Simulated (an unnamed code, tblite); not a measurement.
**The cluster Ca2O: spin-state energies by level**

Is the singlet the ground state of the cluster Ca2O? Other spin states are computed and compared level by level.

Computed with the unnamed code, Gaussian basis. Level: as each input shows.

The runs, in order: triplet, relaxed (GFN1-xTB, GFN2-xTB, PBE0-D4/def2-TZVP, PBE-D4/def2-TZVP, r2SCAN-D4/def2-TZVP, PBE-QIDH/def2-TZVP, B2PLYP/def2-TZVP, HF/def2-TZVP, LC-ωPBE/def2-TZVP, revPBE-D4/def2-TZVP, HF/6-31G, B3LYP-D4/6-31G, CCSD(T)/def2-TZVPP, MP2/def2-TZVP, RPA/def2-TZVP); quintet, relaxed (GFN1-xTB, GFN2-xTB, PBE0-D4/def2-TZVP, PBE-D4/def2-TZVP, r2SCAN-D4/def2-TZVP, PBE-QIDH/def2-TZVP, B2PLYP/def2-TZVP, HF/def2-TZVP, LC-ωPBE/def2-TZVP, revPBE-D4/def2-TZVP, HF/6-31G, B3LYP-D4/6-31G, CCSD(T)/def2-TZVPP, MP2/def2-TZVP, RPA/def2-TZVP); broken-symmetry singlet, at the geometry of the singlet (PBE0-D4/def2-TZVP, PBE-D4/def2-TZVP, r2SCAN-D4/def2-TZVP); the singlet's energies come from earlier runs.

1 further run of the same task is left out (set aside as unsound or not needed).

### 1 The structure

The geometry is that of the singlet, from an earlier relaxation (PBE0-D4/def2-TZVP). At that level it is the lowest of the isomers that a small search found.

3 atoms, charge 0, spin multiplicity 1.

Atoms are counted from 1 here; the program's logs count them from 0.

Bond lengths: Ca1–O3 1.975 Å, Ca2–O3 1.975 Å. Angles: Ca1–O3–Ca2 115.5°.

### 2 Relaxing the triplet

in.yaml

```yaml
crystal:
  periodic: [false, false, false]
  atoms:
    - {symbol: Ca, position_ang: [-0.943238, 1.422066, 0.040359]}
    - {symbol: Ca, position_ang: [0.299101, -1.672192, -0.166932]}
    - {symbol: O, position_ang: [0.644137, 0.250126, 0.126573]}
basis:
  gaussian: {orbitals: def2-TZVP}
magnetization: {spin_polarized: true, initial_magnetization: 2}
hamiltonian: {xc: pbe0, dispersion: d4}
scf: {omitted_lower_state_checks: [starts]}
output: {orbitals: {seedname: orbitals}}
relax: {f_tol: 0.02, max_steps: 100}
```

Command:

```bash
$ dft run in.yaml --threads 4 --pin off --events-out ev --progress --plain --max-ram 3916MiB
```

Log (excerpt; [...] marks lines left out):

```text
Functional definition: PBE0
  name "PBE0"
  cite "Adamo & Barone, J. Chem. Phys. 110, 6158 (1999) doi:10.1063/1.478522"
  cite "Perdew, Burke & Ernzerhof, Phys. Rev. Lett. 77, 3865 (1996) doi:10.1103/PhysRevLett.77.3865"
  parent pbe
[...]
1024 factors; integrals over basis functions are off by at most 2.9e-4 eV
[...]
mean field -38913.16901019 eV, -1430.0325848312 hartree, gradient 2.1e-5 eV, S^2 2.000563; 0 other end points of the search recorded, 0 dependent functions left out
[...]
reference -38913.16904047 eV, -1430.0325859441 hartree; 25, 23 occupied and 78, 80 virtual orbitals, 1024 factors
[...]
1024 factors; integrals over basis functions are off by at most 5.9e-4 eV
mean field -38913.57796667 eV, -1430.0476137045 hartree, gradient 2.0e-5 eV, S^2 2.000454; 0 other end points of the search recorded, 0 dependent functions left out
[...]
reference -38913.57799566 eV, -1430.0476147699 hartree; 25, 23 occupied and 78, 80 virtual orbitals, 1024 factors
Total energy: -38913.65542476 eV, -1430.0504602369 hartree
Atom 0 at    -0.743081     1.849974     0.123887 Å, force    -0.005844     0.015293     0.001068 eV/Å
Atom 1 at     0.742523    -1.850190    -0.123996 Å, force     0.006356    -0.015094    -0.000968 eV/Å
Atom 2 at     0.000558     0.000217     0.000110 Å, force    -0.000512    -0.000199    -0.000101 eV/Å
Dipole moment:    -0.000047    -0.000018    -0.000009 e Å
Checks for a lower state left out: starts
```

It took 12 s on 4 threads of Arm Neoverse V2, shared host.

Along the way:

| step | energy from step 1 (eV) | largest force component (eV/Å) |
| --- | --- | --- |
| 1 | 0.0000 | 0.7987 |
| 2 | -0.2246 | 0.7095 |
| 3 | -0.3378 | 0.4941 |
| 4 | -0.4191 | 0.1351 |
| 5 | -0.4356 | 0.0296 |
| 6 | -0.4358 | 0.0153 |

Close pairs (by a distance rule), those that changed most:

| bond | before (Å) | after (Å) | change (Å) |
| --- | --- | --- | --- |
| Ca1–Ca2 | 3.341 | 3.995 | +0.654 |
| Ca2–O3 | 1.975 | 1.997 | +0.023 |
| Ca1–O3 | 1.975 | 1.997 | +0.022 |

### 3 Triplet, GFN1-xTB

Tight binding, by tblite at 300 K electronic temperature and without a spin-polarisation term:

```python
tblite.interface.Calculator('GFN1-xTB', numbers, positions, charge=0, uhf=2).singlepoint()
```

Energy -160.6866 eV.

### 4 Triplet, GFN2-xTB

Tight binding, by tblite at 300 K electronic temperature and without a spin-polarisation term:

```python
tblite.interface.Calculator('GFN2-xTB', numbers, positions, charge=0, uhf=2).singlepoint()
```

Energy -134.1715 eV.

### 5 Triplet, PBE0-D4/def2-TZVP

start.molden holds the orbitals of an earlier run on this state, given as this run's starting guess.

in.yaml

```yaml
crystal:
  periodic: [false, false, false]
  atoms:
    - {symbol: Ca, position_ang: [-0.743081, 1.849974, 0.123887]}
    - {symbol: Ca, position_ang: [0.742523, -1.850190, -0.123996]}
    - {symbol: O, position_ang: [0.000558, 0.000217, 0.000110]}
basis:
  gaussian: {orbitals: def2-TZVP, initial_orbitals: start.molden}
magnetization: {spin_polarized: true, initial_magnetization: 2}
hamiltonian: {xc: pbe0, dispersion: d4}
output: {orbitals: {seedname: orbitals}}
```

The command is unchanged.

Log (excerpt; [...] marks lines left out):

```text
Functional definition: PBE0
  name "PBE0"
  cite "Adamo & Barone, J. Chem. Phys. 110, 6158 (1999) doi:10.1063/1.478522"
  cite "Perdew, Burke & Ernzerhof, Phys. Rev. Lett. 77, 3865 (1996) doi:10.1103/PhysRevLett.77.3865"
  parent pbe
[...]
968 factors; integrals over basis functions are off by at most 1.1e-3 eV
[...]
mean field -38913.57794722 eV, -1430.0476129900 hartree, gradient 1.1e-5 eV, S^2 2.000454; 1 other end points of the search recorded, 0 dependent functions left out
reference -38913.57797621 eV, -1430.0476140554 hartree; 25, 23 occupied and 78, 80 virtual orbitals, 968 factors
Total energy: -38913.65540521 eV, -1430.0504595185 hartree
```

It took 1.8 s on 4 threads of Arm Neoverse V2, shared host.

From the report: HOMO -3.52 eV, LUMO -1.70 eV (over both spins); ⟨S²⟩ 2.000 (pure: 2.00).

### 6 Triplet, PBE-D4/def2-TZVP

in.yaml: that of step 5 with these lines changed.

```diff
@@ -9,3 +9,4 @@
 magnetization: {spin_polarized: true, initial_magnetization: 2}
-hamiltonian: {xc: pbe0, dispersion: d4}
+hamiltonian: {xc: pbe, dispersion: d4}
+scf: {omitted_lower_state_checks: [starts]}
 output: {orbitals: {seedname: orbitals}}
```

The command is unchanged.

Log (excerpt; [...] marks lines left out):

```text
Functional definition: PBE
  name "PBE"
  cite "Perdew, Burke & Ernzerhof, Phys. Rev. Lett. 77, 3865 (1996) doi:10.1103/PhysRevLett.77.3865"
  parent pbe
[...]
885 factors; their error is unknown
[...]
mean field -38911.41891457 eV, -1429.9682700033 hartree, gradient 2.1e-5 eV, S^2 2.000408; 0 other end points of the search recorded, 0 dependent functions left out
reference -38911.41895323 eV, -1429.9682714240 hartree; 25, 23 occupied and 78, 80 virtual orbitals, 885 factors
Total energy: -38911.50965202 eV, -1429.9716045431 hartree
Checks for a lower state left out: starts
```

It took 1 s on 4 threads of Arm Neoverse V2, shared host.

HOMO -2.93 eV, LUMO -2.34 eV (over both spins); ⟨S²⟩ 2.000 (pure: 2.00).

### 7 Triplet, r2SCAN-D4/def2-TZVP

in.yaml: that of step 6 with these lines changed.

```diff
@@ -9,3 +9,3 @@
 magnetization: {spin_polarized: true, initial_magnetization: 2}
-hamiltonian: {xc: pbe, dispersion: d4}
+hamiltonian: {xc: r2scan, dispersion: d4}
 scf: {omitted_lower_state_checks: [starts]}
```

Launched as before.

Log (excerpt; [...] marks lines left out):

```text
Functional definition: r2SCAN
  name "r2SCAN"
  cite "Furness, Kaplan, Ning, Perdew & Sun, J. Phys. Chem. Lett. 11, 8208 (2020) doi:10.1021/acs.jpclett.0c02405"
  cite "Furness, Kaplan, Ning, Perdew & Sun, J. Phys. Chem. Lett. 11, 9248 (2020) doi:10.1021/acs.jpclett.0c03077"
  parent r2scan
[...]
885 factors; their error is unknown
[...]
mean field -38922.53088740 eV, -1430.3766274731 hartree, gradient 1.7e-5 eV, S^2 2.000786; 0 other end points of the search recorded, 0 dependent functions left out
reference -38922.53092368 eV, -1430.3766288061 hartree; 25, 23 occupied and 78, 80 virtual orbitals, 885 factors
Total energy: -38922.54731969 eV, -1430.3772313484 hartree
Checks for a lower state left out: starts
```

Wall time 3.1 s (4 threads of Arm Neoverse V2, shared host).

From the report: HOMO -3.03 eV, LUMO -2.12 eV (over both spins); ⟨S²⟩ 2.001 (pure: 2.00).

### 8 Triplet, PBE-QIDH/def2-TZVP

in.yaml: that of step 7 with these lines changed.

```diff
@@ -9,4 +9,3 @@
 magnetization: {spin_polarized: true, initial_magnetization: 2}
-hamiltonian: {xc: r2scan, dispersion: d4}
+hamiltonian: {xc: {name: PBE-QIDH}}
 scf: {omitted_lower_state_checks: [starts]}
-output: {orbitals: {seedname: orbitals}}
```

Same command.

Log (excerpt; [...] marks lines left out):

```text
Functional definition: PBE-QIDH
  name "PBE-QIDH"
  cite "Brémond, Sancho-García, Pérez-Jiménez & Adamo, J. Chem. Phys. 141, 031101 (2014) doi:10.1063/1.4890314"
  cite "Perdew, Burke & Ernzerhof, Phys. Rev. Lett. 77, 3865 (1996) doi:10.1103/PhysRevLett.77.3865"
[...]
968 factors; integrals over basis functions are off by at most 1.1e-3 eV
[...]
mean field -38901.12335424 eV, -1429.5899151399 hartree, gradient 1.8e-6 eV, S^2 2.000696; 0 other end points of the search recorded, 0 dependent functions left out
11 core orbitals not correlated: weight in the atoms' cores, before any rotation towards them, 1.000 or more for the frozen orbitals, at most 0.000 for the correlated occupied ones
reference -38901.12336597 eV, -1429.5899155710 hartree; 14, 12 occupied and 78, 80 virtual orbitals, 968 factors
second order -19.64715801 eV of doubles, -0.00000000 eV of singles
Total energy: -38907.67241864 eV, -1429.8305888175 hartree
Checks for a lower state left out: starts
```

It took 1.7 s on 4 threads of Arm Neoverse V2, shared host.

Report: ⟨S²⟩ 2.001 (pure: 2.00).

### 9 Triplet, B2PLYP/def2-TZVP

in.yaml: that of step 8 with these lines changed.

```diff
@@ -9,3 +9,3 @@
 magnetization: {spin_polarized: true, initial_magnetization: 2}
-hamiltonian: {xc: {name: PBE-QIDH}}
+hamiltonian: {xc: {name: B2PLYP}}
 scf: {omitted_lower_state_checks: [starts]}
```

The command is unchanged.

Log (excerpt; [...] marks lines left out):

```text
Functional definition: B2PLYP
  name "B2PLYP"
  cite "Grimme, J. Chem. Phys. 124, 034108 (2006) doi:10.1063/1.2148954"
  cite "Becke, Phys. Rev. A 38, 3098 (1988) doi:10.1103/PhysRevA.38.3098"
  cite "Lee, Yang & Parr, Phys. Rev. B 37, 785 (1988) doi:10.1103/PhysRevB.37.785"
[...]
968 factors; integrals over basis functions are off by at most 1.1e-3 eV
[...]
mean field -38910.26686072 eV, -1429.9259328053 hartree, gradient 7.5e-6 eV, S^2 2.000376; 0 other end points of the search recorded, 0 dependent functions left out
11 core orbitals not correlated: weight in the atoms' cores, before any rotation towards them, 1.000 or more for the frozen orbitals, at most 0.000 for the correlated occupied ones
reference -38910.26697672 eV, -1429.9259370681 hartree; 14, 12 occupied and 78, 80 virtual orbitals, 968 factors
second order -21.37351476 eV of doubles, -0.00000000 eV of singles
Total energy: -38916.03782570 eV, -1430.1380118567 hartree
Checks for a lower state left out: starts
```

It took 1.6 s on 4 threads of Arm Neoverse V2, shared host.

From the report: ⟨S²⟩ 2.000 (pure: 2.00).

### 10 Triplet, HF/def2-TZVP

in.yaml: that of step 9 with these lines changed.

```diff
@@ -9,3 +9,4 @@
 magnetization: {spin_polarized: true, initial_magnetization: 2}
-hamiltonian: {xc: {name: B2PLYP}}
+hamiltonian: {xc: hf}
 scf: {omitted_lower_state_checks: [starts]}
+output: {orbitals: {seedname: orbitals}}
```

Launched as before.

Log (excerpt; [...] marks lines left out):

```text
Functional definition: HF
  name "HF"
  cite "Fock, Z. Phys. 61, 126 (1930) doi:10.1007/BF01340294"
  parent pbe
[...]
968 factors; integrals over basis functions are off by at most 1.1e-3 eV
[...]
mean field -38870.88782983 eV, -1428.4787801123 hartree, gradient 2.3e-5 eV, S^2 2.001139; 0 other end points of the search recorded, 0 dependent functions left out
reference -38870.88782983 eV, -1428.4787801123 hartree; 25, 23 occupied and 78, 80 virtual orbitals, 968 factors
Total energy: -38870.88782983 eV, -1428.4787801123 hartree
Checks for a lower state left out: starts
```

Wall time 0.6 s (4 threads of Arm Neoverse V2, shared host).

From the report: HOMO -4.93 eV, LUMO 0.34 eV (over both spins); ⟨S²⟩ 2.001 (pure: 2.00).

### 11 Triplet, LC-ωPBE/def2-TZVP

in.yaml: that of step 10 with these lines changed.

```diff
@@ -9,3 +9,3 @@
 magnetization: {spin_polarized: true, initial_magnetization: 2}
-hamiltonian: {xc: hf}
+hamiltonian: {xc: {name: LC-wPBE}}
 scf: {omitted_lower_state_checks: [starts]}
```

Launched as before.

Log (excerpt; [...] marks lines left out):

```text
Functional definition: LC-wPBE
  name "LC-wPBE"
  cite "Vydrov & Scuseria, J. Chem. Phys. 125, 234109 (2006) doi:10.1063/1.2409292"
  cite "Heyd & Scuseria, J. Chem. Phys. 120, 7274 (2004) doi:10.1063/1.1668634"
  cite "Ernzerhof & Perdew, J. Chem. Phys. 109, 3313 (1998) doi:10.1063/1.476928"
  cite "Perdew, Burke & Ernzerhof, Phys. Rev. Lett. 77, 3865 (1996) doi:10.1103/PhysRevLett.77.3865"
  parent pbe
[...]
885 factors; their error is unknown
337 factors; integrals over basis functions are off by at most 4.1e-5 eV
[...]
mean field -38915.47894267 eV, -1430.1174732839 hartree, gradient 2.1e-5 eV, S^2 2.000663; 0 other end points of the search recorded, 0 dependent functions left out
reference -38915.47894267 eV, -1430.1174732841 hartree; 25, 23 occupied and 78, 80 virtual orbitals, 885 factors
Total energy: -38915.47894267 eV, -1430.1174732841 hartree
Checks for a lower state left out: starts
```

Run time: 1.5 s. Hardware: 4 threads of Arm Neoverse V2, shared host.

From the report: HOMO -5.22 eV, LUMO -0.26 eV (over both spins); ⟨S²⟩ 2.001 (pure: 2.00).

### 12 Triplet, revPBE-D4/def2-TZVP

in.yaml: that of step 11 with these lines changed.

```diff
@@ -9,3 +9,3 @@
 magnetization: {spin_polarized: true, initial_magnetization: 2}
-hamiltonian: {xc: {name: LC-wPBE}}
+hamiltonian: {xc: {name: revPBE}, dispersion: d4}
 scf: {omitted_lower_state_checks: [starts]}
```

Launched as before.

Log (excerpt; [...] marks lines left out):

```text
Functional definition: revPBE
  name "revPBE"
  cite "Zhang & Yang, Phys. Rev. Lett. 80, 890 (1998) doi:10.1103/PhysRevLett.80.890"
  cite "Perdew, Burke & Ernzerhof, Phys. Rev. Lett. 77, 3865 (1996) doi:10.1103/PhysRevLett.77.3865"
[...]
885 factors; their error is unknown
[...]
mean field -38919.26664655 eV, -1430.2566688343 hartree, gradient 1.5e-5 eV, S^2 2.000265; 0 other end points of the search recorded, 0 dependent functions left out
reference -38919.26669427 eV, -1430.2566705880 hartree; 25, 23 occupied and 78, 80 virtual orbitals, 885 factors
Total energy: -38919.45584046 eV, -1430.2636215822 hartree
Checks for a lower state left out: starts
```

It took 1.1 s on 4 threads of Arm Neoverse V2, shared host.

From the report: HOMO -2.92 eV, LUMO -2.41 eV (over both spins); ⟨S²⟩ 2.000 (pure: 2.00).

### 13 Triplet, HF/6-31G

in.yaml: that of step 12 with these lines changed.

```diff
@@ -7,5 +7,5 @@
 basis:
-  gaussian: {orbitals: def2-TZVP, initial_orbitals: start.molden}
+  gaussian: {orbitals: 6-31G}
 magnetization: {spin_polarized: true, initial_magnetization: 2}
-hamiltonian: {xc: {name: revPBE}, dispersion: d4}
+hamiltonian: {xc: hf}
 scf: {omitted_lower_state_checks: [starts]}
```

Launched as before.

Log (excerpt; [...] marks lines left out):

```text
Functional definition: HF
  name "HF"
  cite "Fock, Z. Phys. 61, 126 (1930) doi:10.1007/BF01340294"
  parent pbe
[...]
675 factors; integrals over basis functions are off by at most 3.0e-4 eV
[...]
mean field -38867.70090065 eV, -1428.3616626248 hartree, gradient 2.5e-5 eV, S^2 2.001507; 0 other end points of the search recorded, 0 dependent functions left out
reference -38867.70090065 eV, -1428.3616626248 hartree; 25, 23 occupied and 42, 44 virtual orbitals, 675 factors
Total energy: -38867.70090065 eV, -1428.3616626248 hartree
Checks for a lower state left out: starts
```

Run time: 0.35 s. Hardware: 4 threads of Arm Neoverse V2, shared host.

HOMO -4.86 eV, LUMO 0.33 eV (over both spins); ⟨S²⟩ 2.002 (pure: 2.00).

### 14 Triplet, B3LYP-D4/6-31G

in.yaml: that of step 13 with these lines changed.

```diff
@@ -9,3 +9,3 @@
 magnetization: {spin_polarized: true, initial_magnetization: 2}
-hamiltonian: {xc: hf}
+hamiltonian: {xc: {name: B3LYP}, dispersion: d4}
 scf: {omitted_lower_state_checks: [starts]}
```

The command is unchanged.

Log (excerpt; [...] marks lines left out):

```text
Functional definition: B3LYP
  name "B3LYP"
  cite "Stephens, Devlin, Chabalowski & Frisch, J. Phys. Chem. 98, 11623 (1994) doi:10.1021/j100096a001"
  cite "Becke, Phys. Rev. A 38, 3098 (1988) doi:10.1103/PhysRevA.38.3098"
  cite "Lee, Yang & Parr, Phys. Rev. B 37, 785 (1988) doi:10.1103/PhysRevB.37.785"
  cite "Vosko, Wilk & Nusair, Can. J. Phys. 58, 1200 (1980) doi:10.1139/p80-159"
[...]
675 factors; integrals over basis functions are off by at most 3.0e-4 eV
[...]
mean field -38923.31188500 eV, -1430.4053286054 hartree, gradient 4.3e-5 eV, S^2 2.000340; 0 other end points of the search recorded, 0 dependent functions left out
reference -38923.31206511 eV, -1430.4053352244 hartree; 25, 23 occupied and 42, 44 virtual orbitals, 675 factors
Total energy: -38923.46488694 eV, -1430.4109513229 hartree
Checks for a lower state left out: starts
```

Wall time 1.1 s (4 threads of Arm Neoverse V2, shared host).

From the report: HOMO -3.32 eV, LUMO -2.08 eV (over both spins); ⟨S²⟩ 2.000 (pure: 2.00).

(Part 1 of 3 ends here.)
